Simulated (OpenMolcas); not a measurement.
# HBS (hydrogen boron sulfide): PBE/def2-TZVP

We compute the energy of HBS (hydrogen boron sulfide). 

Program for the calculation: OpenMolcas 26.06.

1 further run of the same task is left out (set aside as unsound or not needed).

**Experimental background.**

From NIST CCCBDB, for the gas: dipole moment 1.3 D.

The results are compared with them further down.

## (1) Starting point

HBS: 3 atoms, total charge 0, spin state singlet. As SMILES, `B=S`. The coordinates come from a PBE0-D4/def2-TZVP relaxation.

Bond lengths: B1–S2 1.598 Å, B1–H3 1.175 Å. Angles: S2–B1–H3 180.0°.

## (2) The energy at PBE/def2-TZVP

job.input reads:

```
&GATEWAY
 BasLib = $CurrDir
 Coord
 3
 angstrom
 B       -0.038660      -0.014560       0.134750
 S        0.399170       0.147640      -1.393290
 H       -0.360510      -0.133080       1.258530
 Basis = def2-TZVP
 Group = NoSym

&SEWARD
 GridInput
 Grid=UltraFine
 End of Grid

&SCF
 KSDFT = PBE
 PrOrbitals = 0
```

The basis set def2-TZVP is read from a file made from the Basis Set Exchange's data (not shown).

The run is started by

```console
$ export MOLCAS_MEM=1860
$ pymolcas job.input > job.log
```

Log:

```text
--- Start Module: gateway ---
[...]
--- Stop Module: gateway /rc=_RC_ALL_IS_WELL_ ---
--- Start Module: seward ---
[...]
      Basis functions           74
--- Stop Module: seward /rc=_RC_ALL_IS_WELL_ ---
[...]
--- Start Module: scf ---
[...]
       Convergence after  13 Iterations
[...]
::    Total KS-DFT energy                            -423.4550659472
[...]
      Total spin, S                                     0.0000000000
[...]
      Total electronic charge=   22.000000
      Total            charge=   -0.000000
[...]
      Dipole Moment (debye):
      Origin of the operator (angstrom)=    0.2722    0.1006   -0.9501
                   X= -3.3034E-01               Y= -1.2230E-01               Z=  1.1530E+00           Total=  1.2056E+00
      Quadrupole Moment (debye*angstrom):
[...]
--- Stop Module: scf /rc=_RC_ALL_IS_WELL_ ---
[...]
```

Wall time 9.9 s (1 thread of Arm Neoverse V1, shared host); peak memory 0.42 GiB.

## (3) Results

At PBE/def2-TZVP:

```
     quantity          value
 total energy  -423.45507 Eh
dipole moment         1.21 D
  HOMO energy       -7.41 eV
  LUMO energy       -2.11 eV
HOMO–LUMO gap        5.30 eV
```

Experiment gives 1.30 D for the dipole moment (NIST CCCBDB), so the computed value is 0.09 D (7 %) too low.
